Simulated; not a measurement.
# BH3 (triplet): one geometry, many settings at distance B1–H4 = 1.375 Å

What do other methods and options give for BH3 (triplet) at this geometry, and how long do they take?

Program: an electronic-structure code, Gaussian basis. Level of theory: the settings change from run to run. These are calculated values, not measurements.

18 further runs of the same task are left out: 14 that didn't finish, 4 set aside as unsound or not needed.

**1. The system**

The geometry derives from a PBE0/def2-TZVP stationary point (not a proven minimum). One bond is set to the value named and the two fragments are kept rigid.

4 atoms, charge 0, spin multiplicity 3.

Atoms are counted from 1 here; the program's logs count them from 0.

Bond lengths: B1–H2 1.281 Å, B1–H3 1.186 Å, B1–H4 1.375 Å. Angles: H2–B1–H3 117.7°, H2–B1–H4 49.8°, H3–B1–H4 117.7°.

**2. BCCD on UHF/cc-pVDZ**

The input, in.yaml:

```yaml
crystal:
  periodic: [false, false, false]
  atoms:
    - {symbol: B, position_ang: [-0.117167, 0.002894, 0.094835]}
    - {symbol: H, position_ang: [0.309143, 0.541972, -0.986104]}
    - {symbol: H, position_ang: [0.607212, 0.002838, 1.034405]}
    - {symbol: H, position_ang: [0.340362, -0.575845, -1.065490]}
basis:
  gaussian: {orbitals: cc-pVDZ}
magnetization: {spin_polarized: true, initial_magnetization: 2}
correlation: {method: bccd, electrons: all}
```

On the command line:

```
$ dft run in.yaml --threads 1 --pin off --events-out ev --progress --plain --max-ram 2393MiB
```

What it wrote:

```text
Functional definition: HF
  name "HF"
  cite "Fock, Z. Phys. 61, 126 (1930) doi:10.1007/BF01340294"
  parent pbe
  exchange = exact_x
  correlation = 0
262 factors; integrals over basis functions are off by at most 1.3e-3 eV
mean field evaluation 1: about -713.6756 eV, gradient 8.4e0 eV
mean field evaluation 2: about -713.6764 eV, gradient 8.4e0 eV
mean field evaluation 4: about -714.5304 eV, gradient 7.9e-1 eV
mean field evaluation 8: about -714.5451 eV, gradient 2.9e-3 eV
mean field -714.54507517 eV, -26.2590471765 hartree, gradient 3.4e-6 eV, S^2 2.006658; 0 other end points of the search recorded, 0 dependent functions left out
reference -714.54507517 eV, -26.2590471765 hartree; 5, 3 occupied and 24, 26 virtual orbitals, 262 factors
second order -2.35471503 eV of doubles, -0.00000000 eV of singles
cycle   1  -2.80085319 eV  change   -4.5e-1 eV  update   4.5e-2
cycle   2  -2.94705609 eV  change   -1.5e-1 eV  update   1.6e-2
cycle   3  -2.95258192 eV  change   -5.5e-3 eV  update   4.9e-3
cycle   4  -2.95258448 eV  change   -2.6e-6 eV  update   1.4e-3
cycle   5  -2.95228770 eV  change    3.0e-4 eV  update   4.7e-4
cycle   6  -2.95234162 eV  change   -5.4e-5 eV  update   1.9e-4
cycle   7  -2.95238221 eV  change   -4.1e-5 eV  update   7.6e-5
cycle   8  -2.95235285 eV  change    2.9e-5 eV  update   2.9e-5
cycle   9  -2.95235487 eV  change   -2.0e-6 eV  update   1.1e-5
cycle  10  -2.95235720 eV  change   -2.3e-6 eV  update   4.3e-6
Total energy: -717.49743237 eV, -26.3675443024 hartree
```

Wall time 0.27 s (1 thread of Arm Neoverse V2, shared host).

From the report: ⟨S²⟩ of the determinant 2.007 (pure triplet: 2.00); correlation -2.9524 eV; largest double amplitude 0.03.

**3. BCCD(T) on ROHF/cc-pVDZ**

Changes to in.yaml since step 2:

```diff
@@ -8,4 +8,5 @@
 basis:
-  gaussian: {orbitals: cc-pVDZ}
-magnetization: {spin_polarized: true, initial_magnetization: 2}
-correlation: {method: bccd, electrons: all}
+  gaussian: {orbitals: cc-pVDZ, fitting: {mean_field: def2-universal-jkfit}}
+magnetization: {spin_polarized: false, initial_magnetization: 2}
+correlation: {method: bccd_t, electrons: outside_noble_gas}
+accuracy: high
```

Launched as before.

What it wrote:

```text
Functional definition: HF
  name "HF"
  cite "Fock, Z. Phys. 61, 126 (1930) doi:10.1007/BF01340294"
  parent pbe
  exchange = exact_x
  correlation = 0
129 factors; integrals over basis functions are off by at most 3.7e-1 eV
mean field evaluation 1: about -713.5909 eV, gradient 1.0e1 eV
mean field evaluation 2: about -714.3971 eV, gradient 2.7e0 eV
mean field evaluation 4: about -714.4723 eV, gradient 1.0e-1 eV
mean field evaluation 8: about -714.3971 eV, gradient 2.7e0 eV
mean field -714.47248058 eV, -26.2563793745 hartree, gradient 1.0e-8 eV, S^2 2.000000; 0 other end points of the search recorded, 0 dependent functions left out
mean field evaluation 16: about -714.5453 eV, gradient 3.8e-4 eV
1 core orbitals not correlated: weight in the atoms' cores, before any rotation towards them, 1.000 or more for the frozen orbitals, at most 0.000 for the correlated occupied ones
reference -714.47248058 eV, -26.2563793745 hartree; 4, 2 occupied and 24, 26 virtual orbitals, 129 factors
second order -2.33639472 eV of doubles, -0.04574091 eV of singles
cycle   1  -2.83441029 eV  change   -4.5e-1 eV  update   4.5e-2
cycle   2  -2.97545967 eV  change   -1.4e-1 eV  update   1.6e-2
cycle   3  -2.98096237 eV  change   -5.5e-3 eV  update   4.5e-3
cycle   4  -2.98063259 eV  change    3.3e-4 eV  update   1.2e-3
cycle   5  -2.98033071 eV  change    3.0e-4 eV  update   3.7e-4
cycle   6  -2.98038191 eV  change   -5.1e-5 eV  update   1.4e-4
cycle   7  -2.98041861 eV  change   -3.7e-5 eV  update   5.2e-5
cycle   8  -2.98040482 eV  change    1.4e-5 eV  update   2.0e-5
cycle   9  -2.98040617 eV  change   -1.4e-6 eV  update   7.8e-6
cycle  10  -2.98040759 eV  change   -1.4e-6 eV  update   3.0e-6
cycle  11  -2.98040738 eV  change    2.1e-7 eV  update   1.2e-6
cycle  12  -2.98040703 eV  change    3.5e-7 eV  update   3.9e-7
cycle  13  -2.98040718 eV  change   -1.5e-7 eV  update   1.4e-7
cycle  14  -2.98040721 eV  change   -2.8e-8 eV  update   4.6e-8
cycle  15  -2.98040723 eV  change   -2.2e-8 eV  update   2.2e-8
cycle  16  -2.98040723 eV  change    2.0e-9 eV  update   1.3e-8
cycle  17  -2.98040719 eV  change    3.4e-8 eV  update   3.8e-8
cycle  18  -2.98040719 eV  change    4.2e-9 eV  update   1.3e-8
cycle  19  -2.98040719 eV  change  -1.2e-11 eV  update   3.2e-9
cycle  20  -2.98040719 eV  change  -1.1e-10 eV  update   1.0e-9
cycle  21  -2.98040719 eV  change   6.6e-12 eV  update  3.3e-10
perturbative correction -0.05792686 eV, -0.0021287728 hartree
Total energy: -717.51081463 eV, -26.3680360913 hartree
```

Wall time 0.3 s (1 thread of Arm Neoverse V2, shared host).

From the report: correlation -3.0383 eV; largest double amplitude 0.03.

**4. CCSD(T) on ROHF/6-31G**

Changes to in.yaml since step 3:

```diff
@@ -8,5 +8,5 @@
 basis:
-  gaussian: {orbitals: cc-pVDZ, fitting: {mean_field: def2-universal-jkfit}}
+  gaussian: {orbitals: 6-31G}
 magnetization: {spin_polarized: false, initial_magnetization: 2}
-correlation: {method: bccd_t, electrons: outside_noble_gas}
-accuracy: high
+correlation: {method: ccsd_t, electrons: valence}
+scf: {lower_state_search: light}
```

Same command.

What it wrote:

```text
Functional definition: HF
  name "HF"
  cite "Fock, Z. Phys. 61, 126 (1930) doi:10.1007/BF01340294"
  parent pbe
  exchange = exact_x
  correlation = 0
222 factors; integrals over basis functions are off by at most 5.4e-4 eV
mean field evaluation 1: about -712.9290 eV, gradient 9.9e0 eV
mean field evaluation 2: about -712.9291 eV, gradient 9.9e0 eV
mean field evaluation 4: about -713.7576 eV, gradient 4.1e-1 eV
mean field evaluation 8: about -713.7589 eV, gradient 3.0e-4 eV
mean field -713.75890266 eV, -26.2301558696 hartree, gradient 2.5e-6 eV, S^2 2.000000; 0 other end points of the search recorded, 0 dependent functions left out
mean field evaluation 16: about -713.0186 eV, gradient 7.8e0 eV
1 core orbitals not correlated: weight in the atoms' cores, before any rotation towards them, 1.000 or more for the frozen orbitals, at most 0.000 for the correlated occupied ones
reference -713.75890266 eV, -26.2301558696 hartree; 4, 2 occupied and 10, 12 virtual orbitals, 222 factors
second order -1.38564193 eV of doubles, -0.01894498 eV of singles
cycle   1  -1.73938654 eV  change   -3.3e-1 eV  update   4.5e-2
cycle   2  -1.88811895 eV  change   -1.5e-1 eV  update   1.8e-2
cycle   3  -1.89598491 eV  change   -7.9e-3 eV  update   4.7e-3
cycle   4  -1.89716613 eV  change   -1.2e-3 eV  update   1.2e-3
cycle   5  -1.89664725 eV  change    5.2e-4 eV  update   3.4e-4
cycle   6  -1.89684202 eV  change   -1.9e-4 eV  update   1.2e-4
cycle   7  -1.89686266 eV  change   -2.1e-5 eV  update   4.4e-5
cycle   8  -1.89683548 eV  change    2.7e-5 eV  update   1.7e-5
cycle   9  -1.89684913 eV  change   -1.4e-5 eV  update   6.1e-6
cycle  10  -1.89684428 eV  change    4.9e-6 eV  update   1.9e-6
perturbative correction -0.02805165 eV, -0.0010308790 hartree
Total energy: -715.68379858 eV, -26.3008944901 hartree
```

Run time: 0.12 s. Hardware: 1 thread of Arm Neoverse V2, shared host.

From the report: correlation -1.9249 eV; T1 0.013; largest double amplitude 0.04.

**5. BCCD on UHF/cc-pVDZ**

Changes to in.yaml since step 4:

```diff
@@ -8,5 +8,6 @@
 basis:
-  gaussian: {orbitals: 6-31G}
-magnetization: {spin_polarized: false, initial_magnetization: 2}
-correlation: {method: ccsd_t, electrons: valence}
-scf: {lower_state_search: light}
+  gaussian: {orbitals: cc-pVDZ}
+magnetization: {spin_polarized: true, initial_magnetization: 2}
+correlation: {method: bccd, electrons: outside_noble_gas}
+accuracy: high
+scf: {lower_state_search: full}
```

The command is unchanged.

What it wrote:

```text
Functional definition: HF
  name "HF"
  cite "Fock, Z. Phys. 61, 126 (1930) doi:10.1007/BF01340294"
  parent pbe
  exchange = exact_x
  correlation = 0
606 factors; integrals over basis functions are off by at most 2.7e-9 eV
mean field evaluation 1: about -713.6756 eV, gradient 8.4e0 eV
mean field evaluation 2: about -713.6764 eV, gradient 8.4e0 eV
mean field evaluation 4: about -714.5305 eV, gradient 7.9e-1 eV
mean field evaluation 8: about -714.5451 eV, gradient 2.9e-3 eV
mean field evaluation 16: about -714.5418 eV, gradient 3.3e-1 eV
mean field evaluation 32: about -714.5451 eV, gradient 1.8e-8 eV
mean field -714.54508255 eV, -26.2590474476 hartree, gradient 2.1e-8 eV, S^2 2.006658; 2 other end points of the search recorded, 0 dependent functions left out
1 core orbitals not correlated: weight in the atoms' cores, before any rotation towards them, 1.000 or more for the frozen orbitals, at most 0.000 for the correlated occupied ones
reference -714.54508255 eV, -26.2590474476 hartree; 4, 2 occupied and 24, 26 virtual orbitals, 606 factors
second order -2.30949707 eV of doubles, -0.00000000 eV of singles
cycle   1  -2.75674333 eV  change   -4.5e-1 eV  update   4.5e-2
cycle   2  -2.90368917 eV  change   -1.5e-1 eV  update   1.6e-2
cycle   3  -2.90935357 eV  change   -5.7e-3 eV  update   4.9e-3
cycle   4  -2.90936658 eV  change   -1.3e-5 eV  update   1.4e-3
cycle   5  -2.90906572 eV  change    3.0e-4 eV  update   4.7e-4
cycle   6  -2.90911986 eV  change   -5.4e-5 eV  update   1.9e-4
cycle   7  -2.90916130 eV  change   -4.1e-5 eV  update   7.6e-5
cycle   8  -2.90913128 eV  change    3.0e-5 eV  update   2.9e-5
cycle   9  -2.90913366 eV  change   -2.4e-6 eV  update   1.1e-5
cycle  10  -2.90913591 eV  change   -2.3e-6 eV  update   4.3e-6
cycle  11  -2.90913588 eV  change    2.8e-8 eV  update   1.6e-6
cycle  12  -2.90913540 eV  change    4.9e-7 eV  update   4.7e-7
cycle  13  -2.90913565 eV  change   -2.5e-7 eV  update   1.6e-7
cycle  14  -2.90913572 eV  change   -7.0e-8 eV  update   5.7e-8
cycle  15  -2.90913573 eV  change   -7.5e-9 eV  update   2.7e-8
cycle  16  -2.90913572 eV  change    7.7e-9 eV  update   1.6e-8
cycle  17  -2.90913563 eV  change    8.7e-8 eV  update   5.3e-8
cycle  18  -2.90913561 eV  change    2.2e-8 eV  update   1.7e-8
cycle  19  -2.90913561 eV  change    2.0e-9 eV  update   4.6e-9
cycle  20  -2.90913561 eV  change   6.4e-10 eV  update   1.5e-9
cycle  21  -2.90913561 eV  change   2.5e-10 eV  update  4.7e-10
Total energy: -717.45421816 eV, -26.3659562093 hartree
```

Wall time 0.57 s (1 thread of Arm Neoverse V2, shared host).

From the report: ⟨S²⟩ of the determinant 2.007 (pure triplet: 2.00); correlation -2.9091 eV; largest double amplitude 0.03.

**6. MRCISD+Q(relaxed)(6,4)/cc-pVDZ**

Changes to in.yaml since step 5:

```diff
@@ -9,5 +9,3 @@
   gaussian: {orbitals: cc-pVDZ}
-magnetization: {spin_polarized: true, initial_magnetization: 2}
-correlation: {method: bccd, electrons: outside_noble_gas}
-accuracy: high
-scf: {lower_state_search: full}
+magnetization: {spin_polarized: false, initial_magnetization: 2}
+correlation: {method: fic_mrcisd_q_relaxed, electrons: outside_noble_gas, active_space: {window: {electrons: 6, orbitals: 4}}}
```

Launched as before.

What it wrote:

```text
Functional definition: HF
  name "HF"
  cite "Fock, Z. Phys. 61, 126 (1930) doi:10.1007/BF01340294"
  parent pbe
  exchange = exact_x
  correlation = 0
262 factors; integrals over basis functions are off by at most 1.3e-3 eV
mean field evaluation 1: about -713.5903 eV, gradient 1.0e1 eV
mean field evaluation 2: about -713.5909 eV, gradient 1.0e1 eV
mean field evaluation 4: about -714.4696 eV, gradient 5.0e-1 eV
mean field evaluation 8: about -714.4723 eV, gradient 1.3e-4 eV
mean field -714.47225320 eV, -26.2563710185 hartree, gradient 1.5e-6 eV, S^2 2.000000; 0 other end points of the search recorded, 0 dependent functions left out
reference -714.47225320 eV, -26.2563710185 hartree; 5, 3 occupied and 24, 26 virtual orbitals, 262 factors
state -714.47225399 eV, -26.2563710476 hartree
contracted CI cycle   1: correlation 0.00000000 eV, 0.0000000000 hartree, residual 1.33e1 eV
contracted CI cycle   2: correlation -2.80688840 eV, -0.1031512462 hartree, residual 2.18e0 eV
contracted CI cycle   3: correlation -2.89489742 eV, -0.1063855181 hartree, residual 5.71e-1 eV
contracted CI cycle   4: correlation -2.90101431 eV, -0.1066103094 hartree, residual 1.58e-1 eV
contracted CI cycle   5: correlation -2.90155533 eV, -0.1066301918 hartree, residual 4.94e-2 eV
contracted CI cycle   6: correlation -2.90160394 eV, -0.1066319781 hartree, residual 1.46e-2 eV
contracted CI cycle   7: correlation -2.90160914 eV, -0.1066321689 hartree, residual 5.34e-3 eV
contracted CI cycle   8: correlation -2.90160975 eV, -0.1066321917 hartree, residual 1.53e-3 eV
contracted CI cycle   9: correlation -2.90160981 eV, -0.1066321936 hartree, residual 4.63e-4 eV
state -714.47225399 eV, -26.2563710476 hartree; corrected -717.54252356 eV, -26.3692013730 hartree
Total energy: -717.54252356 eV, -26.3692013730 hartree
```

Wall time 0.21 s (1 thread of Arm Neoverse V2, shared host).

From the report: 16 determinants; active occupations 2.00, 2.00, 1.00, 1.00.

(Part 1 of 2 ends here.)
